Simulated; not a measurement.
# BF (singlet): B2PLYP, RKS PBE0, RPA-PBE over a scan of the distance B1–F2, 6-31G

Aim: run BF (singlet) with these functionals over a scan of the distance B1–F2, and hold them against the top wave-function level at the same points.

Method: 6-31G, all electrons in the functionals, frozen cores in the correlation of double hybrids and RPA; program: unnamed code, Gaussian basis.

To be run: B2PLYP, RKS PBE0, RPA-PBE, at 1.019 Å; 1.117 Å; 1.263 Å; 1.411 Å; 1.532 Å; 1.707 Å; 2.018 Å; 2.335 Å; 2.801 Å; 3.379 Å; 4.284 Å (not every functional at every point).

32 further runs of the same task are left out: 12 for a known fault of the program, 18 that didn't finish, 2 set aside as unsound or not needed. Runs told in other sessions of the task aren't counted.

## 1. The system

The geometry derives from a PBE0/def2-TZVP stationary point (not a proven minimum). One bond is set to the value named and the two fragments are kept rigid.

2 atoms, charge 0, spin multiplicity 1.

Atoms are counted from 1 here; the program's logs count them from 0.

Bond lengths: B1–F2 1.263 Å.

As a file:

```xyz
2
charge 0, multiplicity 1
B     0.0000    0.0000    0.0000
F     0.0000    0.0000    1.2631
```

No dispersion term is added.

The geometry shown and the zero of energy belong to the point 1.263 Å. The yardstick, FCI, and other wave-function levels (R restricted, U unrestricted, valence and pair active spaces) come from earlier runs.

## 2. B2PLYP, 1.019 Å

in.yaml

```yaml
crystal:
  periodic: [false, false, false]
  atoms:
    - {symbol: B, position_ang: [0.000000, 0.000000, 0.000000]}
    - {symbol: F, position_ang: [0.000000, 0.000000, 1.019000]}
basis:
  gaussian: {orbitals: 6-31G}
hamiltonian: {xc: {name: B2PLYP}}
correlation: {electrons: outside_noble_gas}
```

Command:

```bash
$ dft run in.yaml --threads 1 --pin off --events-out ev --progress --plain --max-ram 2393MiB
```

The program printed:

```text
Functional definition: B2PLYP
  name "B2PLYP"
  cite "Grimme, J. Chem. Phys. 124, 034108 (2006) doi:10.1063/1.2148954"
  cite "Becke, Phys. Rev. A 38, 3098 (1988) doi:10.1103/PhysRevA.38.3098"
  cite "Lee, Yang & Parr, Phys. Rev. B 37, 785 (1988) doi:10.1103/PhysRevB.37.785"
  parameter a = 0.53
  parameter c = 0.27
  exchange = (1 - a)*b88_x + a*exact_x
  correlation = (1 - c)*lyp_c + c*(mp2_os + mp2_ss)
202 factors; integrals over basis functions are off by at most 9.0e-5 eV
mean field evaluation 1: about -3381.8829 eV, gradient 2.0e1 eV
mean field evaluation 2: about -3381.8847 eV, gradient 2.0e1 eV
mean field evaluation 4: about -3382.4523 eV, gradient 7.7e-1 eV
mean field evaluation 8: about -3382.4527 eV, gradient 1.5e-3 eV
mean field -3382.45274488 eV, -124.3028456655 hartree, gradient 1.0e-5 eV, S^2 0.000000; 0 other end points of the search recorded, 0 dependent functions left out
2 core orbitals not correlated: weight in the atoms' cores, before any rotation towards them, 1.000 or more for the frozen orbitals, at most 0.000 for the correlated occupied ones
reference -3382.45283019 eV, -124.3028488007 hartree; 5, 5 occupied and 11, 11 virtual orbitals, 202 factors
second order -5.29078086 eV of doubles, -0.00000000 eV of singles
Total energy: -3383.88134102 eV, -124.3553456055 hartree
```

It took 0.3 s on 1 thread of Arm Neoverse V1, shared host.

## 3. B2PLYP, 1.117 Å

in.yaml, as its differences from that of step 2:

```diff
@@ -4,3 +4,3 @@
     - {symbol: B, position_ang: [0.000000, 0.000000, 0.000000]}
-    - {symbol: F, position_ang: [0.000000, 0.000000, 1.019000]}
+    - {symbol: F, position_ang: [0.000000, 0.000000, 1.117000]}
 basis:
```

Same command.

The program printed, cut to the lines that bear on the results:

```text
Functional definition: B2PLYP
  name "B2PLYP"
  cite "Grimme, J. Chem. Phys. 124, 034108 (2006) doi:10.1063/1.2148954"
  cite "Becke, Phys. Rev. A 38, 3098 (1988) doi:10.1103/PhysRevA.38.3098"
  cite "Lee, Yang & Parr, Phys. Rev. B 37, 785 (1988) doi:10.1103/PhysRevB.37.785"
[...]
201 factors; integrals over basis functions are off by at most 1.0e-4 eV
[...]
mean field -3384.86056224 eV, -124.3913313215 hartree, gradient 7.0e-7 eV, S^2 0.000000; 0 other end points of the search recorded, 0 dependent functions left out
2 core orbitals not correlated: weight in the atoms' cores, before any rotation towards them, 1.000 or more for the frozen orbitals, at most 0.000 for the correlated occupied ones
reference -3384.86064788 eV, -124.3913344687 hartree; 5, 5 occupied and 11, 11 virtual orbitals, 201 factors
second order -5.51919067 eV of doubles, -0.00000000 eV of singles
Total energy: -3386.35082936 eV, -124.4460976281 hartree
```

Wall time 0.39 s (1 thread of Arm Neoverse V1, shared host).

## 4. B2PLYP, 1.263 Å

in.yaml, as its differences from that of step 3:

```diff
@@ -4,3 +4,3 @@
     - {symbol: B, position_ang: [0.000000, 0.000000, 0.000000]}
-    - {symbol: F, position_ang: [0.000000, 0.000000, 1.117000]}
+    - {symbol: F, position_ang: [0.000000, 0.000000, 1.263100]}
 basis:
```

The command is unchanged.

The program printed, cut to the lines that bear on the results:

```text
Functional definition: B2PLYP
  name "B2PLYP"
  cite "Grimme, J. Chem. Phys. 124, 034108 (2006) doi:10.1063/1.2148954"
  cite "Becke, Phys. Rev. A 38, 3098 (1988) doi:10.1103/PhysRevA.38.3098"
  cite "Lee, Yang & Parr, Phys. Rev. B 37, 785 (1988) doi:10.1103/PhysRevB.37.785"
[...]
201 factors; integrals over basis functions are off by at most 1.2e-4 eV
[...]
mean field -3386.09366044 eV, -124.4366468444 hartree, gradient 3.2e-6 eV, S^2 0.000000; 0 other end points of the search recorded, 0 dependent functions left out
2 core orbitals not correlated: weight in the atoms' cores, before any rotation towards them, 1.000 or more for the frozen orbitals, at most 0.000 for the correlated occupied ones
reference -3386.09374438 eV, -124.4366499293 hartree; 5, 5 occupied and 11, 11 virtual orbitals, 201 factors
second order -5.81600963 eV of doubles, -0.00000000 eV of singles
Total energy: -3387.66406698 eV, -124.4943582204 hartree
```

Run time: 0.3 s. Hardware: 1 thread of Arm Neoverse V1, shared host.

## 5. B2PLYP, 1.411 Å

in.yaml, as its differences from that of step 4:

```diff
@@ -4,3 +4,3 @@
     - {symbol: B, position_ang: [0.000000, 0.000000, 0.000000]}
-    - {symbol: F, position_ang: [0.000000, 0.000000, 1.263100]}
+    - {symbol: F, position_ang: [0.000000, 0.000000, 1.411000]}
 basis:
```

Launched as before.

The program printed, cut to the lines that bear on the results:

```text
Functional definition: B2PLYP
  name "B2PLYP"
  cite "Grimme, J. Chem. Phys. 124, 034108 (2006) doi:10.1063/1.2148954"
  cite "Becke, Phys. Rev. A 38, 3098 (1988) doi:10.1103/PhysRevA.38.3098"
  cite "Lee, Yang & Parr, Phys. Rev. B 37, 785 (1988) doi:10.1103/PhysRevB.37.785"
[...]
201 factors; integrals over basis functions are off by at most 1.6e-4 eV
[...]
mean field -3386.01021880 eV, -124.4335804208 hartree, gradient 5.0e-6 eV, S^2 0.000000; 0 other end points of the search recorded, 0 dependent functions left out
2 core orbitals not correlated: weight in the atoms' cores, before any rotation towards them, 1.000 or more for the frozen orbitals, at most 0.000 for the correlated occupied ones
reference -3386.01030165 eV, -124.4335834655 hartree; 5, 5 occupied and 11, 11 virtual orbitals, 201 factors
second order -6.08014445 eV of doubles, -0.00000000 eV of singles
Total energy: -3387.65194066 eV, -124.4939125861 hartree
```

Wall time 0.3 s (1 thread of Arm Neoverse V1, shared host).

From 1.263 Å: +0.012 eV.

## 6. B2PLYP, 1.532 Å

in.yaml, as its differences from that of step 5:

```diff
@@ -4,3 +4,3 @@
     - {symbol: B, position_ang: [0.000000, 0.000000, 0.000000]}
-    - {symbol: F, position_ang: [0.000000, 0.000000, 1.411000]}
+    - {symbol: F, position_ang: [0.000000, 0.000000, 1.532000]}
 basis:
```

The command is unchanged.

The program printed, cut to the lines that bear on the results:

```text
Functional definition: B2PLYP
  name "B2PLYP"
  cite "Grimme, J. Chem. Phys. 124, 034108 (2006) doi:10.1063/1.2148954"
  cite "Becke, Phys. Rev. A 38, 3098 (1988) doi:10.1103/PhysRevA.38.3098"
  cite "Lee, Yang & Parr, Phys. Rev. B 37, 785 (1988) doi:10.1103/PhysRevB.37.785"
[...]
201 factors; integrals over basis functions are off by at most 1.9e-4 eV
[...]
mean field -3385.52222574 eV, -124.4156470065 hartree, gradient 1.1e-6 eV, S^2 0.000000; 0 other end points of the search recorded, 0 dependent functions left out
2 core orbitals not correlated: weight in the atoms' cores, before any rotation towards them, 1.000 or more for the frozen orbitals, at most 0.000 for the correlated occupied ones
reference -3385.52230882 eV, -124.4156500595 hartree; 5, 5 occupied and 11, 11 virtual orbitals, 201 factors
second order -6.27710239 eV of doubles, -0.00000000 eV of singles
Total energy: -3387.21712646 eV, -124.4779334592 hartree
```

It took 0.33 s on 1 thread of Arm Neoverse V1, shared host.

From 1.263 Å: +0.447 eV.

## 7. B2PLYP, 1.707 Å

in.yaml

```yaml
crystal:
  periodic: [false, false, false]
  atoms:
    - {symbol: B, position_ang: [0.000000, 0.000000, 0.000000]}
    - {symbol: F, position_ang: [0.000000, 0.000000, 1.707000]}
basis:
  gaussian: {orbitals: 6-31G}
magnetization: {spin_polarized: true, initial_magnetization: 0}
hamiltonian: {xc: {name: B2PLYP}}
correlation: {electrons: outside_noble_gas}
```

Same command.

The program printed, cut to the lines that bear on the results:

```text
Functional definition: B2PLYP
  name "B2PLYP"
  cite "Grimme, J. Chem. Phys. 124, 034108 (2006) doi:10.1063/1.2148954"
  cite "Becke, Phys. Rev. A 38, 3098 (1988) doi:10.1103/PhysRevA.38.3098"
  cite "Lee, Yang & Parr, Phys. Rev. B 37, 785 (1988) doi:10.1103/PhysRevB.37.785"
[...]
201 factors; integrals over basis functions are off by at most 2.4e-4 eV
[...]
mean field -3384.58559193 eV, -124.3812263489 hartree, gradient 1.3e-6 eV, S^2 0.000000; 2 other end points of the search recorded, 0 dependent functions left out
2 core orbitals not correlated: weight in the atoms' cores, before any rotation towards them, 1.000 or more for the frozen orbitals, at most 0.000 for the correlated occupied ones
reference -3384.58567602 eV, -124.3812294393 hartree; 5, 5 occupied and 11, 11 virtual orbitals, 201 factors
second order -6.53116244 eV of doubles, -0.00000000 eV of singles
Total energy: -3386.34908988 eV, -124.4460337033 hartree
```

It took 0.54 s on 1 thread of Arm Neoverse V1, shared host.

From the report: ⟨S²⟩ of the determinant 0.000 (pure singlet: 0.00).

From 1.263 Å: +1.315 eV.

## 8. B2PLYP, 2.018 Å

in.yaml, as its differences from that of step 7:

```diff
@@ -4,3 +4,3 @@
     - {symbol: B, position_ang: [0.000000, 0.000000, 0.000000]}
-    - {symbol: F, position_ang: [0.000000, 0.000000, 1.707000]}
+    - {symbol: F, position_ang: [0.000000, 0.000000, 2.018000]}
 basis:
```

The command is unchanged.

The program printed, cut to the lines that bear on the results:

```text
Functional definition: B2PLYP
  name "B2PLYP"
  cite "Grimme, J. Chem. Phys. 124, 034108 (2006) doi:10.1063/1.2148954"
  cite "Becke, Phys. Rev. A 38, 3098 (1988) doi:10.1103/PhysRevA.38.3098"
  cite "Lee, Yang & Parr, Phys. Rev. B 37, 785 (1988) doi:10.1103/PhysRevB.37.785"
[...]
201 factors; integrals over basis functions are off by at most 2.3e-4 eV
[...]
mean field -3382.90247817 eV, -124.3193730591 hartree, gradient 2.5e-7 eV, S^2 0.000000; 6 other end points of the search recorded, 0 dependent functions left out
2 core orbitals not correlated: weight in the atoms' cores, before any rotation towards them, 1.000 or more for the frozen orbitals, at most 0.000 for the correlated occupied ones
reference -3382.90256584 eV, -124.3193762808 hartree; 5, 5 occupied and 11, 11 virtual orbitals, 201 factors
second order -6.88262995 eV of doubles, -0.00000000 eV of singles
Total energy: -3384.76087592 eV, -124.3876679168 hartree
```

Run time: 0.82 s. Hardware: 1 thread of Arm Neoverse V1, shared host.

From the report: ⟨S²⟩ of the determinant 0.000 (pure singlet: 0.00).

From 1.263 Å: +2.903 eV.

## 9. B2PLYP, 2.335 Å

in.yaml, as its differences from that of step 8:

```diff
@@ -4,3 +4,3 @@
     - {symbol: B, position_ang: [0.000000, 0.000000, 0.000000]}
-    - {symbol: F, position_ang: [0.000000, 0.000000, 2.018000]}
+    - {symbol: F, position_ang: [0.000000, 0.000000, 2.335000]}
 basis:
```

Same command.

The program printed, cut to the lines that bear on the results:

```text
Functional definition: B2PLYP
  name "B2PLYP"
  cite "Grimme, J. Chem. Phys. 124, 034108 (2006) doi:10.1063/1.2148954"
  cite "Becke, Phys. Rev. A 38, 3098 (1988) doi:10.1103/PhysRevA.38.3098"
  cite "Lee, Yang & Parr, Phys. Rev. B 37, 785 (1988) doi:10.1103/PhysRevB.37.785"
[...]
201 factors; integrals over basis functions are off by at most 2.6e-4 eV
[...]
mean field -3381.52350016 eV, -124.2686965518 hartree, gradient 3.5e-6 eV, S^2 0.262792; 6 other end points of the search recorded, 0 dependent functions left out
2 core orbitals not correlated: weight in the atoms' cores, before any rotation towards them, 1.000 or more for the frozen orbitals, at most 0.000 for the correlated occupied ones
reference -3381.52358380 eV, -124.2686996257 hartree; 5, 5 occupied and 11, 11 virtual orbitals, 201 factors
second order -5.91152179 eV of doubles, -0.00000000 eV of singles
Total energy: -3383.11969468 eV, -124.3273556187 hartree
```

Run time: 1.1 s. Hardware: 1 thread of Arm Neoverse V1, shared host.

From the report: ⟨S²⟩ of the determinant 0.263 (pure singlet: 0.00).

From 1.263 Å: +4.544 eV.

## 10. B2PLYP, 2.801 Å

in.yaml, as its differences from that of step 9:

```diff
@@ -4,3 +4,3 @@
     - {symbol: B, position_ang: [0.000000, 0.000000, 0.000000]}
-    - {symbol: F, position_ang: [0.000000, 0.000000, 2.335000]}
+    - {symbol: F, position_ang: [0.000000, 0.000000, 2.801000]}
 basis:
```

Launched as before.

The program printed, cut to the lines that bear on the results:

```text
Functional definition: B2PLYP
  name "B2PLYP"
  cite "Grimme, J. Chem. Phys. 124, 034108 (2006) doi:10.1063/1.2148954"
  cite "Becke, Phys. Rev. A 38, 3098 (1988) doi:10.1103/PhysRevA.38.3098"
  cite "Lee, Yang & Parr, Phys. Rev. B 37, 785 (1988) doi:10.1103/PhysRevB.37.785"
[...]
201 factors; integrals over basis functions are off by at most 2.9e-4 eV
[...]
mean field -3380.61083069 eV, -124.2351565674 hartree, gradient 2.3e-6 eV, S^2 0.699668; 7 other end points of the search recorded, 0 dependent functions left out
2 core orbitals not correlated: weight in the atoms' cores, before any rotation towards them, 1.000 or more for the frozen orbitals, at most 0.000 for the correlated occupied ones
reference -3380.61091141 eV, -124.2351595340 hartree; 5, 5 occupied and 11, 11 virtual orbitals, 201 factors
second order -4.42994577 eV of doubles, -0.00000000 eV of singles
Total energy: -3381.80699677 eV, -124.2791148602 hartree
```

Wall time 1.3 s (1 thread of Arm Neoverse V1, shared host).

From the report: ⟨S²⟩ of the determinant 0.700 (pure singlet: 0.00). The determinant of B2PLYP (⟨S²⟩ 0.70) is far from a pure spin state, so its energy mixes those of several spin states; that is harmless only where they are near-degenerate.

From 1.263 Å: +5.857 eV.

## 11. B2PLYP, 3.379 Å

in.yaml, as its differences from that of step 10:

```diff
@@ -4,3 +4,3 @@
     - {symbol: B, position_ang: [0.000000, 0.000000, 0.000000]}
-    - {symbol: F, position_ang: [0.000000, 0.000000, 2.801000]}
+    - {symbol: F, position_ang: [0.000000, 0.000000, 3.379000]}
 basis:
```

Same command.

The program printed, cut to the lines that bear on the results:

```text
Functional definition: B2PLYP
  name "B2PLYP"
  cite "Grimme, J. Chem. Phys. 124, 034108 (2006) doi:10.1063/1.2148954"
  cite "Becke, Phys. Rev. A 38, 3098 (1988) doi:10.1103/PhysRevA.38.3098"
  cite "Lee, Yang & Parr, Phys. Rev. B 37, 785 (1988) doi:10.1103/PhysRevB.37.785"
[...]
201 factors; integrals over basis functions are off by at most 5.0e-4 eV
[...]
mean field -3380.17184610 eV, -124.2190241816 hartree, gradient 2.0e-6 eV, S^2 0.903757; 11 other end points of the search recorded, 0 dependent functions left out
2 core orbitals not correlated: weight in the atoms' cores, before any rotation towards them, 1.000 or more for the frozen orbitals, at most 0.000 for the correlated occupied ones
reference -3380.17193116 eV, -124.2190273073 hartree; 5, 5 occupied and 11, 11 virtual orbitals, 201 factors
second order -3.77102406 eV of doubles, -0.00000000 eV of singles
Total energy: -3381.19010766 eV, -124.2564446034 hartree
```

Wall time 2.2 s (1 thread of Arm Neoverse V1, shared host).

From the report: ⟨S²⟩ of the determinant 0.904 (pure singlet: 0.00). The determinant of B2PLYP (⟨S²⟩ 0.90) is far from a pure spin state, so its energy mixes those of several spin states; that is harmless only where they are near-degenerate.

From 1.263 Å: +6.474 eV.

## 12. B2PLYP, 4.284 Å

in.yaml, as its differences from that of step 11:

```diff
@@ -4,3 +4,3 @@
     - {symbol: B, position_ang: [0.000000, 0.000000, 0.000000]}
-    - {symbol: F, position_ang: [0.000000, 0.000000, 3.379000]}
+    - {symbol: F, position_ang: [0.000000, 0.000000, 4.284000]}
 basis:
```

Same command.

The program printed, cut to the lines that bear on the results:

```text
Functional definition: B2PLYP
  name "B2PLYP"
  cite "Grimme, J. Chem. Phys. 124, 034108 (2006) doi:10.1063/1.2148954"
  cite "Becke, Phys. Rev. A 38, 3098 (1988) doi:10.1103/PhysRevA.38.3098"
  cite "Lee, Yang & Parr, Phys. Rev. B 37, 785 (1988) doi:10.1103/PhysRevB.37.785"
[...]
201 factors; integrals over basis functions are off by at most 1.4e-4 eV
[...]
mean field -3380.01332002 eV, -124.2131984556 hartree, gradient 2.3e-9 eV, S^2 0.995593; 7 other end points of the search recorded, 0 dependent functions left out
2 core orbitals not correlated: weight in the atoms' cores, before any rotation towards them, 1.000 or more for the frozen orbitals, at most 0.000 for the correlated occupied ones
reference -3380.01341175 eV, -124.2132018266 hartree; 5, 5 occupied and 11, 11 virtual orbitals, 201 factors
second order -3.40381982 eV of doubles, -0.00000000 eV of singles
Total energy: -3380.93244311 eV, -124.2469756058 hartree
```

Run time: 2.6 s. Hardware: 1 thread of Arm Neoverse V1, shared host.

From the report: ⟨S²⟩ of the determinant 0.996 (pure singlet: 0.00). The determinant of B2PLYP (⟨S²⟩ 1.00) is far from a pure spin state, so its energy mixes those of several spin states; that is harmless only where they are near-degenerate.

From 1.263 Å: +6.732 eV.

## 13. RKS PBE0, 1.707 Å

in.yaml

```yaml
crystal:
  periodic: [false, false, false]
  atoms:
    - {symbol: B, position_ang: [0.000000, 0.000000, 0.000000]}
    - {symbol: F, position_ang: [0.000000, 0.000000, 1.707000]}
basis:
  gaussian: {orbitals: 6-31G}
hamiltonian: {xc: {name: PBE0}}
```

Launched as before.

The program printed:

```text
Functional definition: PBE0
  name "PBE0"
  cite "Adamo & Barone, J. Chem. Phys. 110, 6158 (1999) doi:10.1063/1.478522"
  cite "Perdew, Burke & Ernzerhof, Phys. Rev. Lett. 77, 3865 (1996) doi:10.1103/PhysRevLett.77.3865"
  parent pbe
  parameter a = 0.25
  parameter kappa = 0.804
  parameter beta = 0.06672455060314922
  exchange = (1 - a)*pbe_x(kappa = kappa, mu = beta*pi^2/3) + a*exact_x
  correlation = pbe_c(beta = beta)
201 factors; integrals over basis functions are off by at most 2.4e-4 eV
mean field evaluation 1: about -3383.5859 eV, gradient 3.4e1 eV
mean field evaluation 2: about -3331.1527 eV, gradient 1.8e2 eV
mean field evaluation 4: about -3385.9379 eV, gradient 3.0e0 eV
mean field evaluation 8: about -3385.9572 eV, gradient 3.2e-2 eV
mean field evaluation 16: about -3385.9572 eV, gradient 1.1e-5 eV
mean field -3385.95717911 eV, -124.4316312480 hartree, gradient 1.1e-5 eV, S^2 0.000000; 0 other end points of the search recorded, 0 dependent functions left out
reference -3385.95719149 eV, -124.4316317032 hartree; 7, 7 occupied and 11, 11 virtual orbitals, 201 factors
Total energy: -3385.95719149 eV, -124.4316317032 hartree
```

Run time: 0.21 s. Hardware: 1 thread of Arm Neoverse V1, shared host.

## 14. RKS PBE0, 2.018 Å

in.yaml

```yaml
crystal:
  periodic: [false, false, false]
  atoms:
    - {symbol: B, position_ang: [0.000000, 0.000000, 0.000000]}
    - {symbol: F, position_ang: [0.000000, 0.000000, 2.018000]}
basis:
  gaussian: {orbitals: 6-31G}
hamiltonian: {xc: {name: PBE0}}
```

Launched as before.

The program printed:

```text
Functional definition: PBE0
  name "PBE0"
  cite "Adamo & Barone, J. Chem. Phys. 110, 6158 (1999) doi:10.1063/1.478522"
  cite "Perdew, Burke & Ernzerhof, Phys. Rev. Lett. 77, 3865 (1996) doi:10.1103/PhysRevLett.77.3865"
  parent pbe
  parameter a = 0.25
  parameter kappa = 0.804
  parameter beta = 0.06672455060314922
  exchange = (1 - a)*pbe_x(kappa = kappa, mu = beta*pi^2/3) + a*exact_x
  correlation = pbe_c(beta = beta)
201 factors; integrals over basis functions are off by at most 2.3e-4 eV
mean field evaluation 1: about -3380.0931 eV, gradient 4.3e1 eV
mean field evaluation 2: about -3132.7408 eV, gradient 2.5e2 eV
mean field evaluation 4: about -3384.3216 eV, gradient 9.6e-1 eV
mean field evaluation 8: about -3384.3241 eV, gradient 5.0e-3 eV
mean field -3384.32407852 eV, -124.3716159084 hartree, gradient 3.3e-5 eV, S^2 0.000000; 0 other end points of the search recorded, 0 dependent functions left out
reference -3384.32409173 eV, -124.3716163937 hartree; 7, 7 occupied and 11, 11 virtual orbitals, 201 factors
Total energy: -3384.32409173 eV, -124.3716163937 hartree
```

Wall time 0.21 s (1 thread of Arm Neoverse V1, shared host).

## 15. RKS PBE0, 2.335 Å

in.yaml

```yaml
crystal:
  periodic: [false, false, false]
  atoms:
    - {symbol: B, position_ang: [0.000000, 0.000000, 0.000000]}
    - {symbol: F, position_ang: [0.000000, 0.000000, 2.335000]}
basis:
  gaussian: {orbitals: 6-31G}
hamiltonian: {xc: {name: PBE0}}
```

Same command.

The program printed:

```text
Functional definition: PBE0
  name "PBE0"
  cite "Adamo & Barone, J. Chem. Phys. 110, 6158 (1999) doi:10.1063/1.478522"
  cite "Perdew, Burke & Ernzerhof, Phys. Rev. Lett. 77, 3865 (1996) doi:10.1103/PhysRevLett.77.3865"
  parent pbe
  parameter a = 0.25
  parameter kappa = 0.804
  parameter beta = 0.06672455060314922
  exchange = (1 - a)*pbe_x(kappa = kappa, mu = beta*pi^2/3) + a*exact_x
  correlation = pbe_c(beta = beta)
201 factors; integrals over basis functions are off by at most 2.6e-4 eV
mean field evaluation 1: about -3377.4665 eV, gradient 4.7e1 eV
mean field evaluation 2: about -3059.0519 eV, gradient 2.1e2 eV
mean field evaluation 4: about -3382.9083 eV, gradient 2.3e0 eV
mean field evaluation 8: about -3382.9172 eV, gradient 9.3e-1 eV
mean field evaluation 16: about -3382.9179 eV, gradient 5.4e-5 eV
mean field -3382.91786917 eV, -124.3199386677 hartree, gradient 5.4e-5 eV, S^2 0.000000; 0 other end points of the search recorded, 0 dependent functions left out
reference -3382.91788172 eV, -124.3199391291 hartree; 7, 7 occupied and 11, 11 virtual orbitals, 201 factors
Total energy: -3382.91788172 eV, -124.3199391291 hartree
```

It took 0.21 s on 1 thread of Arm Neoverse V1, shared host.

(Continued in part 2 of 2.)
